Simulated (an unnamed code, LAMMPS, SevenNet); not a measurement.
# How well does each level of theory give the lattice parameter c of A-type hexagonal La₂O₃?

Reference value: 6.13 Å (measured, temperature not stated, not corrected to a static lattice; as tabulated in Rustad et al. (2011), arXiv:1107.4261).

```csv
level (code),value (Å)
"ionic model lewis1985a (rigid ions, LAMMPS)",6.319
SevenNet-0,6.185
LDA (unnamed code),___
PBE (unnamed code),6.187
PBE+SOC (unnamed code),6.187
PBEsol (unnamed code),6.040
PBEsol+SOC (unnamed code),6.040
PBE-D3(BJ) (unnamed code),___
rVV10 (unnamed code),6.192
r²SCAN (unnamed code),6.126
r²SCAN+SOC (unnamed code),6.126
HSE06 (unnamed code),___
```

Some entries are withheld; supply them.


- LDA (unnamed code), value (Å): 5.951
- PBE-D3(BJ) (unnamed code), value (Å): 6.100
- HSE06 (unnamed code), value (Å): 6.138

Differences against the reference: ionic model lewis1985a +3.08 %, SevenNet-0 +0.90 %, LDA -2.92 %, PBE +0.93 %, PBE+SOC +0.93 %, PBEsol -1.47 %, PBEsol+SOC -1.47 %, PBE-D3(BJ) -0.49 %, rVV10 +1.01 %, r²SCAN -0.07 %, r²SCAN+SOC -0.07 %, HSE06 +0.13 %.

The reference's temperature isn't stated, so close values are not ranked against it. Off by more than 1.75 %, or 2.45 % on the side where a correction would as a rule narrow the miss (bounds picked here): ionic model lewis1985a (+3.08 %), LDA (-2.92 %).

The measured value isn't corrected to a static lattice, so vibrations enter the comparison.  Cutoffs and k meshes differ between the levels. The unnamed code's density-functional and Hartree–Fock values are scalar-relativistic unless marked +SOC, with PAW data made under PBE.

Empirical potentials (ionic model lewis1985a) are fitted to chosen data: where that held the value shown, agreement is built in, and what lay outside the fit can be far off. Machine-learned potentials (SevenNet-0) are trained on DFT data: a solid inside that data is no test of them.

Differences are worked out from the printed values.
